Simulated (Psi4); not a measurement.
**wB97M-V/aug-cc-pVDZ run of C3H4 (SMILES C1=CC1)**

What is the vertical ionisation energy of C3H4 at wB97M-V/aug-cc-pVDZ? 

The calculation is run with Psi4 1.11.

1 further run of the same task is left out (set aside as unsound or not needed). Runs told in other sessions of the task aren't counted.

**The experiment to reproduce.**

NIST CCCBDB quotes, for the gas: dipole moment 0.45 D.

The results are compared with them further down.

### Step 1. The structure to begin with

The species is C3H4 (7 atoms), meant as a singlet with charge 0. SMILES: `C1=CC1`. Geometry: relaxed at PBE0-D4/def2-TZVP.

Bond lengths: C1–C2 1.287 Å, C1–C3 1.498 Å, C2–C3 1.498 Å, C1–H4 1.076 Å, C2–H5 1.076 Å, C3–H6 1.091 Å, C3–H7 1.091 Å. Some angles: C1–C2–C3 64.6°, C2–C1–C3 64.6°, C1–C3–C2 50.9°, C1–C2–H5 149.8°, C3–C2–H5 145.6°, C2–C1–H4 149.8°, C3–C1–H4 145.6°, C1–C3–H6 119.6°, C1–C3–H7 119.6°, C2–C3–H6 119.6°.

### Step 2. The energy at wB97M-V/aug-cc-pVDZ

Input file input.in:

```
memory 2.2 GB

molecule {
  0 1
  C     -0.752090    -0.248530    -0.376670
  C      0.214970     0.558440    -0.641260
  C      0.341100    -0.196810     0.646440
  H     -1.695090    -0.691520    -0.647080
  H      0.670660     1.282600    -1.294370
  H      0.170440     0.318020     1.592540
  H      1.050010    -1.022200     0.720390
  symmetry c1
}

set {
  basis                aug-cc-pVDZ
  reference            rks
  puream               true
  e_convergence        1e-09
  d_convergence        1e-08
  scf_type             pk
  dft_radial_points    99
  dft_spherical_points 590
}

e_tot = energy("wb97m-v")
```

Run with:

```sh
$ psi4 input.in input.out -n 1
```

input.out:

```text
[...]
  Running in c1 symmetry.
[...]
  Nuclear repulsion =   64.112493711741223
[...]
  Multiplicity = 1
[...]
  Nalpha       = 11
  Nbeta        = 11
[...]
    Number of basis functions: 105
[...]
   @RKS iter   1:  -116.39918077077232   -3.71892e-01   5.22243e-03 DIIS/ADIIS
[...]
   @RKS iter  10:  -116.56880399741694   -4.43379e-12   5.06671e-09 DIIS
[...]
    Orbital Energies [Eh]
    ---------------------
    Doubly Occupied:
       1A    -10.373596     2A    -10.372396     3A    -10.366798
       4A     -1.000163     5A     -0.716383     6A     -0.677027
       7A     -0.610369     8A     -0.541777     9A     -0.449401
      10A     -0.393976    11A     -0.348380
[...]
  @RKS Final Energy:  -116.56880399741694
   => Energetics <=
    Nuclear Repulsion Energy =             64.1124937117412230
    One-Electron Energy =                -282.0086398437873640
    Two-Electron Energy =                 113.5449513435506503
    DFT Exchange-Correlation Energy =     -12.3051586845097418
    Empirical Dispersion Energy =           0.0000000000000000
    VV10 Nonlocal Energy =                  0.0875494755882833
    Total Energy =                       -116.5688039974169357
[...]
 Multipole Moments:
 ------------------------------------------------------------------------------------
     Multipole            Electronic (a.u.)      Nuclear  (a.u.)        Total (a.u.)
 ------------------------------------------------------------------------------------
 L = 1.  Multiply by 2.5417464519 to convert [e a0] to [Debye]
 Dipole X            :         -0.4745910            0.3856001           -0.0889909
 Dipole Y            :          0.2738313           -0.2224843            0.0513470
 Dipole Z            :         -0.8994134            0.7307669           -0.1686465
 Magnitude           :                                                    0.1974780
[...]
```

It took 2.2 min on 1 thread of Intel Xeon Platinum 8375C at 2.90GHz (Ice Lake), shared host; peak memory 1.2 GiB.

### Step 3. The doublet cation, same level

Input file job.dat:

```
memory 2200 mb

molecule system {
  1 2
  C
  C 1 r2
  C 2 r3 1 a3
  H 1 r4 2 a4 3 d4
  H 2 r5 1 a5 4 d5
  H 3 r6 2 a6 5 d6
  H 3 r7 6 a7 2 d7

  r2 = 1.287017
  r3 = 1.49816
  a3 = 64.56227
  r4 = 1.076388
  a4 = 149.84639
  d4 = 179.99948
  r5 = 1.076389
  a5 = 149.8456
  d5 = -0.0005
  r6 = 1.090541
  a6 = 119.63783
  d6 = 74.29434
  r7 = 1.090546
  a7 = 113.59079
  d7 = 150.38344
  units angstrom
  symmetry c1
}

set reference uks
set puream true
set e_convergence 1e-09
set d_convergence 1e-08
set scf_type pk
set dft_radial_points 99
set dft_spherical_points 590
set maxiter 100

energy_value, wavefunction = energy("wb97m-v/aug-cc-pVDZ", return_wfn=True)
```

Run with:

```sh
$ psi4 job.dat job.out -n 1
```

job.out:

```text
[...]
  Running in c1 symmetry.
[...]
  Nuclear repulsion =   64.112494693550445
[...]
  Multiplicity = 2
[...]
  Nalpha       = 11
  Nbeta        = 10
[...]
    Number of basis functions: 105
[...]
   @UKS iter   1:  -116.14232715658680   -1.15038e-01   3.20179e-03 ADIIS/DIIS
[...]
   @UKS iter  11:  -116.21101931273442   -7.00595e-12   4.84330e-09 DIIS
[...]
   @S^2 Observed:                7.524734605E-01
[...]
    Orbital Energies [Eh]
    ---------------------
    Alpha Occupied:
       1A    -10.697528     2A    -10.696322     3A    -10.645342
       4A     -1.317486     5A     -1.007797     6A     -0.958967
       7A     -0.893872     8A     -0.837723     9A     -0.750063
      10A     -0.673999    11A     -0.659170
    Alpha Virtual:
      12A     -0.202572    13A     -0.122787    14A     -0.108225
      15A     -0.108127    16A     -0.097457    17A     -0.069026
      18A     -0.053271    19A     -0.052015    20A     -0.042048
      21A     -0.040847    22A     -0.024327    23A     -0.009189
      24A     -0.006139    25A      0.004880    26A      0.012740
[...]
  @UKS Final Energy:  -116.21101931273442
   => Energetics <=
    Nuclear Repulsion Energy =             64.1124946935504454
    One-Electron Energy =                -275.5890975271420302
    Two-Electron Energy =                 107.3346095166537282
    DFT Exchange-Correlation Energy =     -12.1538781932623632
    Empirical Dispersion Energy =           0.0000000000000000
    VV10 Nonlocal Energy =                  0.0848521974657876
    Total Energy =                       -116.2110193127344218
  UHF NO Occupations:
  HONO-2 :    9  A 1.9997709
  HONO-1 :   10  A 1.9994261
[...]
 Multipole Moments:
 ------------------------------------------------------------------------------------
     Multipole            Electronic (a.u.)      Nuclear  (a.u.)        Total (a.u.)
 ------------------------------------------------------------------------------------
 L = 1.  Multiply by 2.5417464519 to convert [e a0] to [Debye]
 Dipole X            :         -0.0000010            0.0000029            0.0000019
 Dipole Y            :          1.0053055           -0.8556909            0.1496146
 Dipole Z            :         -0.0000053            0.0000048           -0.0000005
 Magnitude           :                                                    0.1496146
[...]
```

Run time: 2.8 min. Hardware: 1 thread of Intel Xeon Platinum 8375C at 2.90GHz (Ice Lake), shared host; peak memory 1.2 GiB.

### Step 4. What came out

At wB97M-V/aug-cc-pVDZ:

```
                                          quantity          value
                        singlet C3H4: total energy  -116.56880 Eh
                       singlet C3H4: dipole moment         0.50 D
                         singlet C3H4: HOMO energy       -9.48 eV
                         singlet C3H4: LUMO energy        0.55 eV
                       singlet C3H4: HOMO–LUMO gap       10.03 eV
                      doublet cation: total energy  -116.21102 Eh
doublet cation: HOMO energy (highest over α and β)      -17.94 eV
 doublet cation: LUMO energy (lowest over α and β)      -10.00 eV
                              doublet cation: ⟨S²⟩          0.752
vertical ionisation energy (to the doublet cation)       9.736 eV
```

What this shows: Removing an electron at fixed nuclei costs 9.74 eV (225 kcal/mol). −ε(HOMO) before ionisation, 9.48 eV, is 0.26 eV below this ionisation energy. At wB97M-V/aug-cc-pVDZ: Experiment gives 0.45 D for the dipole moment (NIST CCCBDB), so the computed value is 0.05 D (12 %) too high.
